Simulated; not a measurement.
**AlH4+ (singlet): trial inputs and their diagnosis at distance Al1–H5 = 1.749 Å**

2 inputs are run for AlH4+ (singlet) as typed; the log has to tell whether the result can be used and what must change.

The runs use an electronic-structure code, Gaussian basis; the settings change from run to run.

47 further runs of the same task are left out: 33 for a known fault of the program, 9 that didn't finish, 5 set aside as unsound or not needed.

### 1 The geometry

The geometry derives from a PBE0/def2-TZVP stationary point (not a proven minimum). One bond is set to the value named and the two fragments are kept rigid.

5 atoms, charge 1, spin multiplicity 1.

Atoms are counted from 1 here; the program's logs count them from 0.

Bond lengths: Al1–H4 1.552 Å, Al1–H5 1.749 Å, H2–H3 0.770 Å. Angles: H4–Al1–H5 164.0°.

### 2 Try 1

in.yaml

```yaml
crystal:
  periodic: [false, false, false]
  atoms:
    - {symbol: Al, position_ang: [0.000000, 0.006338, -0.117728]}
    - {symbol: H, position_ang: [0.000000, -0.378455, 1.923322]}
    - {symbol: H, position_ang: [0.000000, 0.391131, 1.923322]}
    - {symbol: H, position_ang: [-0.000002, 1.543273, -0.333879]}
    - {symbol: H, position_ang: [0.000002, -1.725617, -0.361307]}
basis:
  gaussian: {orbitals: STO-3G}
total_charge: 1
magnetization: {spin_polarized: false}
hamiltonian: {pseudopotentials: {relativity: scalar}}
correlation: {method: mp2, frozen_orbitals: {Al: 20}}
scf: {lower_state_search: off}
```

On the command line:

```console
dft run in.yaml --threads 1 --pin off --events-out ev --progress --plain --max-ram 2393MiB
```

The program printed:

```text
Functional definition: HF
  name "HF"
  cite "Fock, Z. Phys. 61, 126 (1930) doi:10.1007/BF01340294"
  parent pbe
  exchange = exact_x
  correlation = 0
these checks for a lower state are left out or cut short: stability, starts, cluster_reference, orbital_swaps, neighbouring_geometries, increment
Error: "frozen_orbitals" has no count for H
```

Wall time 0.03 s (1 thread of Arm Neoverse V2, shared host).

What is wrong: The run was refused. The frozen-orbital counts are incomplete or too large. Fix: leave frozen_orbitals out, or give each element a count that its core has.

### 3 Try 2

in.yaml

```yaml
crystal:
  periodic: [false, false, false]
  atoms:
    - {symbol: Al, position_ang: [0.300000, -0.328455, 1.923322]}
    - {symbol: H, position_ang: [0.000000, -0.378455, 1.923322]}
    - {symbol: H, position_ang: [0.000000, 0.391131, 1.923322]}
    - {symbol: H, position_ang: [-0.000002, 1.543273, -0.333879]}
    - {symbol: H, position_ang: [0.000002, -1.725617, -0.361307]}
basis:
  gaussian: {orbitals: cc-pVDZ}
total_charge: 1
magnetization: {spin_polarized: false}
hamiltonian: {xc: {name: r2SCAN}}
correlation: {method: ccsdt_q_b, electrons: valence}
accuracy: high
```

The command is unchanged.

The program printed, shortened:

```text
Functional definition: r2SCAN
  name "r2SCAN"
  cite "Furness, Kaplan, Ning, Perdew & Sun, J. Phys. Chem. Lett. 11, 8208 (2020) doi:10.1021/acs.jpclett.0c02405"
  cite "Furness, Kaplan, Ning, Perdew & Sun, J. Phys. Chem. Lett. 11, 9248 (2020) doi:10.1021/acs.jpclett.0c03077"
  parent r2scan
[...]
751 factors; integrals over basis functions are off by at most 3.6e-9 eV
[...]
mean field -6470.72010361 eV, -237.7945777960 hartree, gradient 1.9e-8 eV, S^2 0.000000; 2 other end points of the search recorded, 0 dependent functions left out; unrestricted orbitals would lower it
[...]
unrestricted determinant -6457.94897412 eV, -237.3252474440 hartree, S^2 1.5322
5 core orbitals not correlated: weight in the atoms' cores, before any rotation towards them, 0.998 or more for the frozen orbitals, at most 0.001 for the correlated occupied ones
reference -6453.63735268 eV, -237.1667982784 hartree; 3, 3 occupied and 30, 30 virtual orbitals, 751 factors
second order -4.17245195 eV of doubles, -0.27062016 eV of singles
cycle   1  -4.37414979 eV  change    -1.1e0 eV  update   1.5e-1
[...]
cycle  49  -6.56802705 eV  change  -2.0e-10 eV  update  2.3e-10
perturbative correction 0.07584654 eV, 0.0027873089 hartree
WARN: these amplitudes may be one of several solutions (largest doubles amplitude 0.74, level shift 4.50 eV)
Total energy: -6460.12953318 eV, -237.4053815114 hartree
```

Wall time 8.5 s (1 thread of Arm Neoverse V2, shared host).

**Diagnosis.** The run converged, which proves nothing about the input. One atom lies on top of another. The shortest distance is 0.30 Å, against 0.77 Å in the geometry of step 1. Its energy belongs to another geometry. Fix: restore its position.

### 4 How the runs ended

```csv
try,level,ended,cause,time
1,MP2 on RHF/STO-3G,refused,the frozen-orbital counts are incomplete or too large,0.03 s
2,CCSDT(Q)/B/cc-pVDZ,converged,one atom lies on top of another,8.5 s
```

1 refused, 1 converged. The input that converges on a wrong geometry or spin is the dangerous one: no error points at it, so geometry and ⟨S²⟩ have to be checked.
